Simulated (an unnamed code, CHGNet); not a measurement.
How well does each level of theory give the formation enthalpy of zinc-blende AlSb?

Reference value: -0.260 ± 0.005 eV/atom (measured, 298 K, copied from a table, unchecked, no zero-point or thermal correction; as tabulated in Wang et al. (2021), doi:10.1038/s41598-021-94550-5).

Problem. What do CHGNet-r²SCAN, LDA, PBE, r²SCAN, HSE06-D3(BJ) give, and how far is each from the reference?

Solution. 
| level (code) | value (eV/atom) | difference (eV/atom) |
|---|---|---|
| CHGNet-r²SCAN | -0.246 | +0.014 |
| LDA (unnamed code) | -0.151 | +0.109 |
| PBE (unnamed code) | -0.175 | +0.085 |
| r²SCAN (unnamed code) | -0.271 | -0.011 |
| HSE06-D3(BJ) (unnamed code) | -0.178 | +0.082 |

Any of these levels can be the nearest once the reference is moved by up to 0.100 eV/atom (a margin picked here for doubts on the reference and the settings, and for temperature and zero-point motion) and values within 0.010 eV/atom count as equal.

The measured value isn't corrected to a static lattice, so vibrations enter the comparison.  Density-functional levels without +SOC have no spin–orbit coupling, which shifts binding energies of heavy elements. PBE: an element that serves as reference has a cell well above its measured volume. Each level is taken at its own relaxed cell. Cutoffs and k meshes differ between the levels. The unnamed code's density-functional and Hartree–Fock values are scalar-relativistic unless marked +SOC, with PAW data made under PBE.

Machine-learned potentials (CHGNet-r²SCAN) are trained on DFT data: a solid inside that data is no test of them.

Differences are worked out from the printed values.

The unnamed code is a quantum-chemistry and plane-wave program.
